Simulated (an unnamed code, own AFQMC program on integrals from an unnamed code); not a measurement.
# C2H2 (singlet): quantum Monte Carlo beside coupled cluster at distance C1–C2 = 1.437 Å, cc-pVDZ, part 2 of 2

unnamed code, Gaussian basis, and an in-house AFQMC program on its integrals; all values are calculated; cc-pVDZ, frozen cores. The steps go on from the part before.

**15. CCSD(T) on UHF**

in.yaml reads:

```yaml
crystal:
  periodic: [false, false, false]
  atoms:
    - {symbol: C, position_ang: [0.000000, 0.000000, 0.620354]}
    - {symbol: C, position_ang: [0.000000, 0.000000, -0.816646]}
    - {symbol: H, position_ang: [0.000000, -0.939613, 1.169515]}
    - {symbol: H, position_ang: [0.000000, 0.939613, 1.169515]}
basis:
  gaussian: {orbitals: cc-pVDZ}
magnetization: {spin_polarized: true, initial_magnetization: 0}
correlation: {method: ccsd_t, electrons: outside_noble_gas, hamiltonian_folder: ham}
```

On the command line:

```console
dft run in.yaml --threads 1 --pin off --events-out ev --progress --plain --max-ram 1382MiB
```

Output, cut to the lines that bear on the results:

```text
Functional definition: HF
  name "HF"
  cite "Fock, Z. Phys. 61, 126 (1930) doi:10.1007/BF01340294"
  parent pbe
[...]
350 factors; integrals over basis functions are off by at most 9.8e-4 eV
[...]
mean field -2088.66504214 eV, -76.7570245508 hartree, gradient 2.1e-6 eV, S^2 0.492099; 14 other end points of the search recorded, 0 dependent functions left out
determinant -2088.66504214 eV, -76.7570245508 hartree, with singles and doubles -2095.83133518 eV, -77.0203809622 hartree
determinant -2087.48966202 eV, -76.7138301279 hartree, with singles and doubles -2093.65379481 eV, -76.9403578299 hartree
determinant -2086.28359451 eV, -76.6695079644 hartree, with singles and doubles -2093.38879609 eV, -76.9306193064 hartree
determinant -2086.19765946 eV, -76.6663499097 hartree, with singles and doubles -2093.41583151 eV, -76.9316128399 hartree
determinant -2086.13817478 eV, -76.6641638881 hartree, with singles and doubles -2093.45699435 eV, -76.9331255464 hartree
determinant -2088.63180601 eV, -76.7558031453 hartree, with singles and doubles -2095.88819670 eV, -77.0224705847 hartree
determinant -2088.55574632 eV, -76.7530080034 hartree, with singles and doubles -2095.91213887 eV, -77.0233504430 hartree
2 core orbitals not correlated: weight in the atoms' cores, before any rotation towards them, 1.000 or more for the frozen orbitals, at most 0.000 for the correlated occupied ones
reference -2088.66504214 eV, -76.7570245508 hartree; 5, 5 occupied and 31, 31 virtual orbitals, 350 factors
second order -5.79668764 eV of doubles, -0.00000000 eV of singles
cycle   1  -7.17639361 eV  change   -1.0e-2 eV  update   1.0e-2
[...]
cycle  11  -7.22674977 eV  change   -1.0e-5 eV  update   6.2e-6
perturbative correction -0.29018598 eV, -0.0106641382 hartree
Total energy: -2096.18197790 eV, -77.0332668445 hartree
```

Wall time 2.3 s (1 thread of Arm Neoverse V2, shared host).

From the report: ⟨S²⟩ of the determinant 0.492 (pure singlet: 0.00); correlation -7.5169 eV; T1 0.091; largest double amplitude 0.17.

This run also writes the integrals to the folder ham.

**16. CCSDT(Q) on UHF**

in.yaml: that of step 15 with these lines changed.

```diff
@@ -10,2 +10,2 @@
 magnetization: {spin_polarized: true, initial_magnetization: 0}
-correlation: {method: ccsd_t, electrons: outside_noble_gas, hamiltonian_folder: ham}
+correlation: {method: ccsdt_q, electrons: outside_noble_gas}
```

Launched as before.

Output, cut to the lines that bear on the results:

```text
Functional definition: HF
  name "HF"
  cite "Fock, Z. Phys. 61, 126 (1930) doi:10.1007/BF01340294"
  parent pbe
[...]
699 factors; integrals over basis functions are off by at most 1.6e-7 eV
[...]
mean field -2088.66505710 eV, -76.7570251003 hartree, gradient 2.4e-6 eV, S^2 0.492101; 14 other end points of the search recorded, 0 dependent functions left out
determinant -2088.66505710 eV, -76.7570251003 hartree, with singles and doubles -2095.83134893 eV, -77.0203814678 hartree
determinant -2087.48967589 eV, -76.7138306377 hartree, with singles and doubles -2093.65380400 eV, -76.9403581676 hartree
determinant -2086.28361095 eV, -76.6695085684 hartree, with singles and doubles -2093.38880504 eV, -76.9306196353 hartree
determinant -2086.19767785 eV, -76.6663505854 hartree, with singles and doubles -2093.41584014 eV, -76.9316131570 hartree
determinant -2086.13819099 eV, -76.6641644838 hartree, with singles and doubles -2093.45700108 eV, -76.9331257935 hartree
determinant -2088.63182062 eV, -76.7558036823 hartree, with singles and doubles -2095.88821070 eV, -77.0224710993 hartree
determinant -2088.55576021 eV, -76.7530085137 hartree, with singles and doubles -2095.91215147 eV, -77.0233509064 hartree
2 core orbitals not correlated: weight in the atoms' cores, before any rotation towards them, 1.000 or more for the frozen orbitals, at most 0.000 for the correlated occupied ones
reference -2088.66505710 eV, -76.7570251003 hartree; 5, 5 occupied and 31, 31 virtual orbitals, 699 factors
second order -5.79670425 eV of doubles, -0.00000000 eV of singles
cycle   1  -6.39378703 eV  change   -6.0e-1 eV  update   1.0e-1
[...]
cycle  24  -7.56678234 eV  change   -2.1e-8 eV  update   6.0e-7
perturbative correction -0.02517856 eV, -0.0009252950 hartree
Total energy: -2096.25701799 eV, -77.0360245172 hartree
```

Wall time 18 s (1 thread of Arm Neoverse V2, shared host); peak memory 0.28 GiB.

From the report: ⟨S²⟩ of the determinant 0.492 (pure singlet: 0.00); correlation -7.5920 eV; T1 0.098; largest double amplitude 0.20.

**17. Phaseless AFQMC, CISD trial on UHF**

It reads the integrals that the CCSD(T) run on this determinant wrote.

On the command line:

```console
afqmc ham --method phaseless --trial cisd --walkers 70 --populations 1 --least-time 40 --time-step 0.005 --steps-per-block 50 --equilibration-blocks 28 --max-blocks 300 --target-error 0.00038 --factor-cut 1e-05 --start spin_pure --seed 6918 --release-times 0.24,0.51,0.99,1.62,2.4 --release-step 0.03 --release-every 4 --taylor-order 6
```

Output:

```text
orbitals 36  electrons 5 5  factors 283 of 350
reference energy -76.75702455 Eh
CCSD correlation -0.26557796 Eh in 17 cycles, weight of the determinant in the CISD state 0.7307
energy of the start -76.983967 Eh
 block  time / (1/Eh)  mean weight  energy / Eh
     1     0.250  0.9997  -77.000912
     2     0.500  0.9998  -77.015963
     3     0.750  1.0030  -77.021143
     4     1.000  0.9992  -77.029410
     5     1.250  0.9997  -77.027324
     6     1.500  0.9993  -77.026720
     7     1.750  0.9989  -77.040705
     8     2.000  1.0006  -77.035084
     9     2.250  1.0030  -77.035125
    10     2.500  1.0000  -77.046776
    17     4.250  1.0003  -77.029611
    25     6.250  1.0004  -77.051040
    33     8.250  0.9987  -77.032773
    41    10.250  0.9976  -77.027975
    49    12.250  0.9994  -77.034036
    57    14.250  0.9989  -77.026339
    65    16.250  0.9981  -77.029380
    73    18.250  0.9999  -77.030823
    81    20.250  0.9996  -77.038294
    89    22.250  0.9997  -77.042818
    97    24.250  0.9988  -77.029502
   105    26.250  1.0016  -77.032519
   113    28.250  1.0008  -77.032723
   121    30.250  0.9992  -77.042562
   129    32.250  1.0018  -77.035276
   137    34.250  1.0021  -77.051248
   145    36.250  1.0005  -77.036002
   153    38.250  0.9985  -77.038128
   161    40.250  1.0014  -77.029485
   169    42.250  0.9980  -77.049539
   177    44.250  1.0002  -77.021701
   185    46.250  0.9992  -77.037945
   193    48.250  1.0029  -77.034322
   201    50.250  1.0002  -77.030623
   209    52.250  1.0000  -77.036741
   217    54.250  1.0003  -77.033584
   225    56.250  1.0034  -77.035438
   233    58.250  0.9997  -77.035299
   241    60.250  1.0001  -77.032609
   249    62.250  1.0012  -77.033897
   257    64.250  1.0016  -77.040201
   265    66.250  1.0023  -77.038475
   273    68.250  0.9999  -77.026497
   281    70.250  0.9988  -77.056364
   289    72.250  0.9997  -77.044542
   297    74.250  1.0008  -77.035261
   305    76.250  1.0003  -77.039757
   313    78.250  1.0014  -77.046275
   321    80.250  0.9996  -77.048754
blocks merged  error / Eh  count
     1  0.000430  300
     2  0.000537  150
     4  0.000603  75
     8  0.000712  37
    16  0.000818  18
    32  0.000991  9
released: time / (1/Eh)  energy / Eh  error  mean overlap
  0.24  -77.035326  0.000970  0.9964
  0.51  -77.036129  0.000738  0.9884
  0.99  -77.035045  0.000905  1.0026
  1.62  -77.036089  0.001025  1.0097
  2.40  -77.036241  0.001256  1.0003
energy -77.036056 +/- 0.000818 Eh
```

Energy -2096.2579 ± 0.0223 eV. Caveats: constraint bias not in the error; error above the target. The error still grows with block length (0.0194 to 0.0270 eV), so the bar may be too small.

**18. Phaseless AFQMC, single-determinant trial on UHF**

It reads the integrals that the CCSD(T) run on this determinant wrote.

On the command line:

```console
afqmc ham --method phaseless --trial hf --walkers 140 --populations 1 --least-time 40 --time-step 0.005 --steps-per-block 20 --equilibration-blocks 112 --max-blocks 600 --target-error 0.00114 --factor-cut 1e-05 --start spin_pure --seed 3509 --taylor-order 6
```

Output:

```text
orbitals 36  electrons 5 5  factors 283 of 350
reference energy -76.75702455 Eh
CCSD correlation -0.26557796 Eh in 17 cycles, weight of the determinant in the CISD state 0.7307
energy of the start -76.769293 Eh
 block  time / (1/Eh)  mean weight  energy / Eh
     1     0.100  1.0023  -76.824035
     2     0.200  1.0027  -76.872825
     3     0.300  1.0005  -76.902719
     4     0.400  1.0025  -76.929294
     5     0.500  1.0018  -76.952081
     6     0.600  1.0017  -76.969575
     7     0.700  1.0026  -76.987975
     8     0.800  1.0019  -77.000286
     9     0.900  0.9996  -77.011574
    10     1.000  1.0002  -77.004777
    18     1.800  0.9990  -77.018953
    35     3.500  1.0007  -77.026782
    52     5.200  1.0000  -77.011098
    69     6.900  1.0007  -77.042918
    86     8.600  1.0014  -77.023201
   103    10.300  0.9987  -77.032073
   120    12.000  0.9997  -77.037603
   137    13.700  0.9972  -77.030837
   154    15.400  0.9985  -77.023050
   171    17.100  1.0004  -77.020386
   188    18.800  1.0017  -77.019388
   205    20.500  0.9997  -77.027788
   222    22.200  1.0003  -77.020970
   239    23.900  0.9989  -77.024252
   256    25.600  0.9984  -77.027765
   273    27.300  1.0002  -77.025579
   290    29.000  0.9988  -77.020367
   307    30.700  1.0006  -77.096974
   324    32.400  0.9993  -77.034095
   341    34.100  1.0000  -77.045635
   358    35.800  1.0013  -77.013133
   375    37.500  1.0008  -77.002890
   392    39.200  1.0014  -77.021965
   409    40.900  1.0002  -77.044405
   426    42.600  0.9992  -77.069537
   443    44.300  1.0000  -77.029555
   460    46.000  0.9987  -76.980267
   477    47.700  1.0010  -77.053280
   494    49.400  1.0013  -77.018141
   511    51.100  1.0002  -77.002592
   528    52.800  1.0002  -77.026922
   545    54.500  0.9985  -77.029772
   562    56.200  1.0000  -77.039729
   579    57.900  1.0004  -77.036609
   596    59.600  1.0018  -77.056012
   613    61.300  1.0011  -77.071992
   630    63.000  1.0016  -77.054392
   647    64.700  1.0002  -77.060026
   664    66.400  0.9977  -77.011551
   681    68.100  0.9988  -77.060358
   698    69.800  0.9971  -77.105000
blocks merged  error / Eh  count
     1  0.000856  600
     2  0.001139  300
     4  0.001505  150
     8  0.001884  75
    16  0.002207  37
    32  0.002853  18
    64  0.003096  9
energy -77.034988 +/- 0.002853 Eh
```

Hardware: 1 thread of Arm Neoverse V2, shared host.

Energy -2096.2288 ± 0.0776 eV. The run doesn't count as converged. Caveats: constraint bias not in the error; error not settled; error above the target.

**19. Free-projection AFQMC, CISD trial on UHF**

It reads the integrals that the CCSD(T) run on this determinant wrote.

On the command line:

```console
afqmc ham --method free --trial cisd --walkers 70 --time-step 0.03 --max-blocks 80 --target-error 0.00038 --factor-cut 1e-05 --seed 6697 --times 0,0.21,0.42,0.81,1.2,1.8,2.4,3 --taylor-order 8
```

Output:

```text
orbitals 36  electrons 5 5  factors 283 of 350
reference energy -76.75702455 Eh
CCSD correlation -0.26557796 Eh in 17 cycles, weight of the determinant in the CISD state 0.7307
repeat  energy at the last time / Eh  error
    10  -77.033345  0.002249
    20  -77.035353  0.002167
    30  -77.035700  0.001691
    40  -77.035853  0.001370
    50  -77.036216  0.001321
    60  -77.035926  0.001238
    70  -77.036205  0.001125
    80  -77.036292  0.001041
time / (1/Eh)  energy / Eh  error  mean overlap
  0.00  -77.022444  0.000384  1.3667
  0.21  -77.028491  0.000398  1.3612
  0.42  -77.031407  0.000463  1.3589
  0.81  -77.032876  0.000508  1.3707
  1.20  -77.034645  0.000577  1.3751
  1.80  -77.035420  0.000782  1.3692
  2.40  -77.036470  0.000881  1.3594
  3.00  -77.036292  0.001041  1.3608
energy -77.036292 +/- 0.001041 Eh
```

Energy -2096.2643 ± 0.0283 eV. Caveats: remainder of the start not in the error; start is not spin pure; error above the target.

**20. Free-projection AFQMC, CID trial on UHF (settings varied)**

It reads the integrals that the CCSD(T) run on this determinant wrote.

On the command line:

```console
afqmc ham --method free --trial cid --walkers 50 --time-step 0.05 --max-blocks 120 --target-error 0.00076 --factor-cut 0.0001 --seed 7790 --times 0.0,0.4,0.8,1.6,2.4 --taylor-order 6
```

Output:

```text
orbitals 36  electrons 5 5  factors 232 of 350
reference energy -76.75702455 Eh
CCSD correlation -0.26557575 Eh in 17 cycles, weight of the determinant in the CISD state 0.7307
repeat  energy at the last time / Eh  error
    10  -77.034855  0.003433
    20  -77.035765  0.001929
    30  -77.036329  0.001315
    40  -77.035523  0.001063
    50  -77.035753  0.000918
    60  -77.035765  0.000877
    70  -77.035264  0.000783
    80  -77.035488  0.000764
time / (1/Eh)  energy / Eh  error  mean overlap
  0.00  -77.022807  0.000245  1.1766
  0.40  -77.031201  0.000320  1.1853
  0.80  -77.033776  0.000465  1.1771
  1.60  -77.034452  0.000573  1.1931
  2.40  -77.035575  0.000758  1.1571
energy -77.035575 +/- 0.000758 Eh
```

Hardware: 1 thread of Arm Neoverse V2, shared host.

Energy -2096.2448 ± 0.0206 eV. Caveats: remainder of the start not in the error; start is not spin pure.

**21. Free-projection AFQMC, CISD trial on UHF (settings varied)**

It reads the integrals that the CCSD(T) run on this determinant wrote.

On the command line:

```console
afqmc ham --method free --trial cisd --walkers 50 --time-step 0.05 --max-blocks 30 --target-error 0.00076 --factor-cut 1e-05 --seed 7196 --times 0.0,0.2,0.4,0.8,1.2 --taylor-order 4
```

Output:

```text
orbitals 36  electrons 5 5  factors 283 of 350
reference energy -76.75702455 Eh
CCSD correlation -0.26557796 Eh in 17 cycles, weight of the determinant in the CISD state 0.7307
repeat  energy at the last time / Eh  error
    10  -77.034710  0.002022
    20  -77.033779  0.001241
    30  -77.034802  0.001184
time / (1/Eh)  energy / Eh  error  mean overlap
  0.00  -77.022085  0.000836  1.3665
  0.20  -77.026346  0.000947  1.3779
  0.40  -77.029262  0.001051  1.3886
  0.80  -77.033321  0.001736  1.3752
  1.20  -77.034802  0.001184  1.3755
energy -77.034802 +/- 0.001184 Eh
```

Energy -2096.2238 ± 0.0322 eV. Caveats: remainder of the start not in the error; start is not spin pure; error above the target.

**22. All levels side by side**

On the RHF determinant, counted from CCSDT(Q) (a yardstick, not exact):

| level | energy (eV) | from CCSDT(Q) (meV) | statistical error (meV) |
| --- | --- | --- | --- |
| HF | -2088.5557 | +7701.2 |  |
| MP2 | -2095.0268 | +1230.2 |  |
| CCSD | -2095.9123 | +344.6 |  |
| CCSD(T) | -2096.2063 | +50.6 |  |
| CCSDT(Q) | -2096.2569 | 0.0 |  |
| Phaseless AFQMC, CISD trial, step 0.005, 70 walkers | -2096.2653 | -8.3 | 21.4 |
| Free-projection AFQMC, CISD trial, step 0.03, 70 walkers | -2096.2373 | +19.7 | 23.6 |
| Free-projection AFQMC, CID trial, step 0.05, 50 walkers | -2096.2562 | +0.7 | 18.3 |
| Free-projection AFQMC, CISD trial, step 0.05, 50 walkers | -2096.2345 | +22.4 | 24.8 |

On the UHF determinant, counted from CCSDT(Q) (a yardstick, not exact):

| level | energy (eV) | from CCSDT(Q) (meV) | statistical error (meV) |
| --- | --- | --- | --- |
| HF | -2088.6650 | +7592.0 |  |
| MP2 | -2094.4617 | +1795.3 |  |
| CCSD | -2095.8918 | +365.2 |  |
| CCSD(T) | -2096.1820 | +75.0 |  |
| CCSDT(Q) | -2096.2570 | 0.0 |  |
| Phaseless AFQMC, CISD trial, step 0.005, 70 walkers | -2096.2579 | -0.9 | 22.3 |
| Free-projection AFQMC, CISD trial, step 0.03, 70 walkers | -2096.2643 | -7.3 | 28.3 |
| Free-projection AFQMC, CID trial, step 0.05, 50 walkers | -2096.2448 | +12.2 | 20.6 |
| Free-projection AFQMC, CISD trial, step 0.05, 50 walkers | -2096.2238 | +33.3 | 32.2 |

The functionals' totals stand on their own zeros and serve differences with other points: PBE -2099.072 eV; r2SCAN -2100.575 eV; PBE0 -2099.229 eV; B3LYP -2102.119 eV; wB97M-V -2101.069 eV; B2PLYP -2099.710 eV.

**23. Summary of results**

The summary covers parts 1 to 2.

| quantity | value |
| --- | --- |
| CCSD(T) on RHF from CCSDT(Q) | +50.6 meV |
| Phaseless AFQMC, CISD trial on RHF from CCSDT(Q) | -8.3 ± 21.4 meV |
| Free-projection AFQMC, CISD trial on RHF from CCSDT(Q) | +19.7 ± 23.6 meV |
| CCSD(T) on UHF from CCSDT(Q) | +75.0 meV |
| Phaseless AFQMC, CISD trial on UHF from CCSDT(Q) | -0.9 ± 22.3 meV |
| Free-projection AFQMC, CISD trial on UHF from CCSDT(Q) | -7.3 ± 28.3 meV |

In words: On RHF the phaseless walk with the CISD trial lies -8.3 meV from CCSDT(Q), within three error bars. Free projection has no constraint; at the last time it gives +19.7 ± 23.6 meV. On UHF the phaseless walk with the CISD trial lies -0.9 meV from CCSDT(Q), within three error bars. Free projection has no constraint; at the last time it gives -7.3 ± 28.3 meV, and from a start that isn't spin pure other spins can mix in. Error bars are statistical and leave out the constraint, the time step and what remains of the start.
